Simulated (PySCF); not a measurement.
# C2H4Cl2 (1,1-dichloroethane): SVWN5/cc-pVDZ

Aim: the energy change on altering one bond length of C2H4Cl2 (1,1-dichloroethane) at SVWN5/cc-pVDZ, from 2 runs. 

The results are computed with PySCF 2.14.0.

1 further run of the same task is left out (set aside as unsound or not needed).

**Experimental background.**

NIST CCCBDB quotes, for the gas: dipole moment 2.06 D.

The results are compared with them further down.

## (1) The system as given

C2H4Cl2 has 8 atoms, charge 0, and is taken as a singlet. SMILES: `CC(Cl)Cl`. Geometry: relaxed at PBE0-D4/def2-TZVP.

Bond lengths: C1–C2 1.504 Å, C2–Cl3 1.777 Å, C2–Cl4 1.777 Å, C1–H5 1.090 Å, C1–H6 1.091 Å, C1–H7 1.091 Å, C2–H8 1.087 Å. Some angles: C1–C2–Cl3 110.8°, C1–C2–Cl4 110.8°, Cl3–C2–Cl4 110.4°, C1–C2–H8 112.5°, Cl3–C2–H8 106.0°, Cl4–C2–H8 106.0°, C2–C1–H5 110.4°, C2–C1–H6 109.6°, C2–C1–H7 109.6°, H5–C1–H6 109.0°.

## (2) A single-point energy at SVWN5/cc-pVDZ

File mol.xyz:

```xyz
8
C2H4Cl2
C      0.213020     0.798120    -0.002120
C     -0.185930    -0.645420     0.131760
Cl     1.107800    -1.715690    -0.450970
Cl    -1.697540    -0.967710    -0.745710
H      0.389570     1.047800    -1.048450
H     -0.583060     1.435840     0.385990
H      1.127130     0.979860     0.565730
H     -0.370980    -0.932790     1.163760
```

File input.py:

```python
from pyscf import gto, dft

mol = gto.M(
    atom='mol.xyz',
    verbose=4,
    basis='cc-pvdz',
    charge=0,
    max_memory=1860,
)

calc0 = dft.RKS(mol)
calc0.xc = 'svwn'
calc0.conv_tol = 1e-10
calc0.grids.level = 5
calc0.kernel()
if not calc0.converged:
    calc0 = calc0.newton().run(calc0.mo_coeff, calc0.mo_occ)

e_final = calc0.e_tot
print('Final energy', e_final)
```

Started as:

```sh
$ OMP_NUM_THREADS=1 python input.py
```

The log of the run:

```text
PySCF version 2.14.0

[INPUT] num. atoms = 8
[INPUT] num. electrons = 50
[INPUT] charge = 0
[INPUT] spin (= nelec alpha-beta = 2S) = 0
[INPUT] symmetry False subgroup None
[INPUT] Mole.unit = angstrom
[INPUT] Symbol           X                Y                Z      unit          X                Y                Z       unit  Magmom
[INPUT]  1 C      0.213020000000   0.798120000000  -0.002120000000 AA    0.402549459055   1.508228214538  -0.004006219384 Bohr   0.0
[INPUT]  2 C     -0.185930000000  -0.645420000000   0.131760000000 AA   -0.351356778340  -1.219667035317   0.248990314173 Bohr   0.0
[INPUT]  3 Cl     1.107800000000  -1.715690000000  -0.450970000000 AA    2.093438600793  -3.242184214655  -0.852209790395 Bohr   0.0
[INPUT]  4 Cl    -1.697540000000  -0.967710000000  -0.745710000000 AA   -3.207885685494  -1.828706868003  -1.409187668349 Bohr   0.0
[INPUT]  5 H      0.389570000000   1.047800000000  -1.048450000000 AA    0.736180606347   1.980055033319  -1.981283355300 Bohr   0.0
[INPUT]  6 H     -0.583060000000   1.435840000000   0.385990000000 AA   -1.101823714189   2.713344358695   0.729415386821 Bohr   0.0
[INPUT]  7 H      1.127130000000   0.979860000000   0.565730000000 AA    2.129967006781   1.851667040416   1.069074760450 Bohr   0.0
[INPUT]  8 H     -0.370980000000  -0.932790000000   1.163760000000 AA   -0.701050597691  -1.762717631733   2.199187674724 Bohr   0.0

nuclear repulsion = 209.8228578649
number of shells = 32
number of NR pGTOs = 162
number of NR cGTOs = 84
basis = cc-pvdz
ecp = {}

******** <class 'pyscf.dft.rks.RKS'> ********
method = RKS
initial guess = minao
damping factor = 0
level_shift factor = 0
DIIS = <class 'pyscf.scf.diis.CDIIS'>
diis_start_cycle = 1
diis_space = 8
diis_damp = 0
SCF conv_tol = 1e-10
SCF conv_tol_grad = None
SCF max_cycles = 50
direct_scf = True
direct_scf_tol = 1e-13
XC library pyscf.dft.libxc version 7.0.0
    S. Lehtola, C. Steigemann, M. J.T. Oliveira, and M. A.L. Marques.,  SoftwareX 7, 1–5 (2018)
XC functionals = svwn
    P. A. M. Dirac.,  Math. Proc. Cambridge Philos. Soc. 26, 376 (1930)
    F. Bloch.,  Z. Phys. 57, 545 (1929)
    S. H. Vosko, L. Wilk, and M. Nusair.,  Can. J. Phys. 58, 1200 (1980)
radial grids:
    Treutler-Ahlrichs [JCP 102, 346 (1995); DOI:10.1063/1.469408] (M4) radial grids

becke partition: Becke, JCP 88, 2547 (1988); DOI:10.1063/1.454033
pruning grids: <function nwchem_prune>
grids dens level: 5
symmetrized grids: False
atomic radii adjust function: <function treutler_atomic_radii_adjust>
small_rho_cutoff = 0
Set gradient conv threshold to 1e-05
Initial guess from minao.
tot grids = 266216
init E= -995.547506704596
  HOMO = -0.316796652676937  LUMO = -0.058462012390855  gap/eV = 7.02964
cycle= 1 E= -995.275128446212  delta_E= 0.272  |g|= 0.395  |ddm|= 2.59
  HOMO = -0.227511257476457  LUMO = -0.0238178985287778  gap/eV = 5.54278
cycle= 2 E= -995.232076518896  delta_E= 0.0431  |g|= 0.578  |ddm|= 0.856
  HOMO = -0.25431944045274  LUMO = -0.0214524353517214  gap/eV = 6.33663
cycle= 3 E= -995.314906901547  delta_E= -0.0828  |g|= 0.0943  |ddm|= 0.508
  HOMO = -0.262016167676784  LUMO = -0.0332840058041706  gap/eV = 6.22412
cycle= 4 E= -995.316999476959  delta_E= -0.00209  |g|= 0.0296  |ddm|= 0.0975
  HOMO = -0.263296821136272  LUMO = -0.032462832789578  gap/eV = 6.28131
cycle= 5 E= -995.317204496952  delta_E= -0.000205  |g|= 0.00926  |ddm|= 0.0346
  HOMO = -0.262318698173777  LUMO = -0.0317702490002651  gap/eV = 6.27354
cycle= 6 E= -995.317227425974  delta_E= -2.29e-05  |g|= 0.00127  |ddm|= 0.0113
  HOMO = -0.262462426688258  LUMO = -0.0318630201415981  gap/eV = 6.27493
cycle= 7 E= -995.317227866974  delta_E= -4.41e-07  |g|= 0.000224  |ddm|= 0.00137
  HOMO = -0.262459514559281  LUMO = -0.0318664733486682  gap/eV = 6.27476
cycle= 8 E= -995.317227880297  delta_E= -1.33e-08  |g|= 4.75e-05  |ddm|= 0.000278
  HOMO = -0.26245998474687  LUMO = -0.0318682536004977  gap/eV = 6.27472
cycle= 9 E= -995.317227880923  delta_E= -6.26e-10  |g|= 1.02e-05  |ddm|= 5.77e-05
  HOMO = -0.262460061748382  LUMO = -0.0318681518523269  gap/eV = 6.27473
cycle= 10 E= -995.317227880952  delta_E= -2.91e-11  |g|= 1.87e-06  |ddm|= 1.37e-05
  HOMO = -0.262460186444733  LUMO = -0.0318682143784783  gap/eV = 6.27473
Extra cycle  E= -995.317227880956  delta_E= -3.41e-12  |g|= 1.7e-06  |ddm|= 4.23e-06
converged SCF energy = -995.317227880956
Final energy -995.3172278809557
```

Run time: 9.6 s. Hardware: 1 thread of Intel Xeon at 2.70GHz, shared host; peak memory 0.28 GiB.

## (3) The distorted shape, same level

File job.py:

```python
from pyscf import gto, dft

mol = gto.M(
    atom='''
C     -0.061233     0.743594    -0.172487
C     -0.460183    -0.699946    -0.038607
Cl     0.833547    -1.770216    -0.621337
Cl    -1.971793    -1.022236    -0.916077
H      0.115317     0.993274    -1.218817
H     -0.857313     1.381314     0.215623
H      1.127130     0.979860     0.565730
H     -0.645233    -0.987316     0.993393
''',
    basis='cc-pvdz',
    spin=0,
    verbose=3,
    max_memory=1860,
)

mf = dft.RKS(mol)
mf.xc = 'svwn'
mf.conv_tol = 1e-10
mf.grids.level = 5
mf.kernel()
if not mf.converged:
    mf = mf.newton().run(mf.mo_coeff, mf.mo_occ)

e_tot = mf.e_tot
print('Final energy', e_tot)
```

Started as:

```sh
$ OMP_NUM_THREADS=1 python job.py
```

The log of the run:

```text
converged SCF energy = -995.285057057548
Final energy -995.2850570575479
```

Run time: 11 s. Hardware: 1 thread of Intel Xeon at 2.70GHz, shared host; peak memory 0.28 GiB.

## (4) Outcome

Level: SVWN5/cc-pVDZ.

| quantity | value |
| --- | --- |
| first shape: total energy | -995.31723 Eh |
| first shape: dipole moment | 2.00 D |
| first shape: HOMO energy | -7.14 eV |
| first shape: LUMO energy | -0.87 eV |
| first shape: HOMO–LUMO gap | 6.27 eV |
| distorted shape: total energy | -995.28506 Eh |
| distorted shape: dipole moment | 1.87 D |
| distorted shape: HOMO energy | -7.13 eV |
| distorted shape: LUMO energy | -0.91 eV |
| distorted shape: HOMO–LUMO gap | 6.22 eV |
| energy change with the C1–H7 bond stretched from 1.091 to 1.419 Å | 0.875 eV |

What this shows: With the C1–H7 bond stretched from 1.091 to 1.419 Å the energy rises by 0.88 eV (20.2 kcal/mol). The first shape isn't relaxed at this level, so the change isn't measured from a minimum. Experiment gives 2.06 D for the dipole moment (NIST CCCBDB), so the computed value is 0.06 D (3 %) too low. Mulliken charges (distorted shape) run from -0.24 on C2 to +0.15 on H8; they depend strongly on the basis.
